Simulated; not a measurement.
According to plane-wave PAW PBEsol, La$_{2}$O$_{3}$ in the La2O3 or Ni2Al3 type structure (P-3m1) relaxes to a = 3.906 Å, c = 6.040 Å. O on 1a has 6 nearest neighbours from 2.70 Å (octahedral); O on 2d has 4 nearest neighbours from 2.35 Å (tetrahedral). Its formation energy from the elements is -3.43 eV/atom, with no fitted shifts.

The Kohn–Sham gap is 3.77 eV (indirect). The valence maximum lies on the H–A line, 24 % of the way from H and the conduction minimum at K (2 equivalent valleys). The screened hybrid HSE06 puts the gap at 5.29 eV. Gap from PBEsol with spin–orbit coupling: 3.76 eV. Electrons at the band edge weigh 1.3 mₑ (isotropic).

An equation-of-state fit gives a bulk modulus of 116 GPa. The relaxed-ion elastic constants in GPa are C11 = 216, C12 = 131, C13 = 86.4, C14 = 29.7, C33 = 133, C44 = 64.2. The elastic constants imply a Debye temperature near 337 K. Perturbation theory gives ε∞ = 4.91 (xx = yy), 4.84 (zz). Born charges are La +4.10, O -2.76 to -2.68 e.

Measured, for comparison: gap (eV) 5.50 [optical gap; temperature not stated; phase assumed; as given in arXiv:1208.0503] against 3.77 (3.76 with spin–orbit coupling); HSE06 5.29; a (Å) 3.934 [room temperature; 300 K; as given in Juan A. Santana, Jaron T. Krogel, Paul R. C. Kent et al., The Journal of Chemical Physics (2016), arXiv:1608.06321] against 3.906; c (Å) 6.130 [temperature not stated; as given in arXiv:1107.4261] against 6.040. The calculation is for a static lattice.

Symmetry was held in the PBEsol relaxation. The references are the lowest solids computed at this level, not always the standard phases (solids in place of the gases). Scalar-relativistic: spin–orbit coupling is off unless named, which matters more the heavier the elements.

Potentials: the later of the program's two PAW sets.
